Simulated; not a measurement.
For 1T (CdI2-type) HfSe₂, PBEsol+SOC (plane waves, PAW) gives:

```
Property                                                    Result
---------------------------------------------------------  -------
lattice parameter a                                        3.701 Å
c axis length                                              6.202 Å
band gap at the measured cell (atoms relaxed with PBEsol)  0.21 eV
```

**Question.** What does r²SCANh (plane waves, PAW) give for the same quantities?

**Answer.** 
- lattice constant a: 3.773 Å (goes up by 1.9 %)
- lattice parameter c: 6.462 Å (grows by 4.2 %)
- band gap at the measured cell (atoms relaxed with PBEsol): 1.25 eV (rises by 1.04 eV)

For comparison: lattice constant a 3.748 Å (measured, temperature not stated, not corrected to a static lattice; as tabulated in Björkman (2014), arXiv:1406.2436); lattice parameter c 6.153 Å (measured, temperature not stated, zero-point anharmonic expansion removed (computed with revB86b-DF2); no thermal correction; as tabulated in Björkman (2014), arXiv:1406.2436); band gap 1.1 eV (measured, temperature not stated, not corrected to a static lattice; as tabulated in Das et al. (2018), arXiv:1807.05623).

Changes are worked out from the printed values.

Unless a cell is named, each level is at its own relaxed cell (PBEsol+SOC 24.53, r²SCANh 26.56 Å³/atom).

Levels without +SOC leave out spin–orbit coupling, which shifts energies and cells of such heavy elements.

Levels without +SOC have no spin–orbit coupling; where heavier elements are present it shifts gaps, mostly down, and can invert bands. Density-functional gaps are differences of (generalised) Kohn–Sham levels.

Caveats: the cell comes from a level without a dispersion term, which matters for the spacing of layers, chains or molecules (PBEsol+SOC, r²SCANh). The program's density-functional and Hartree–Fock values are scalar-relativistic unless marked +SOC, with PAW data made under PBE.
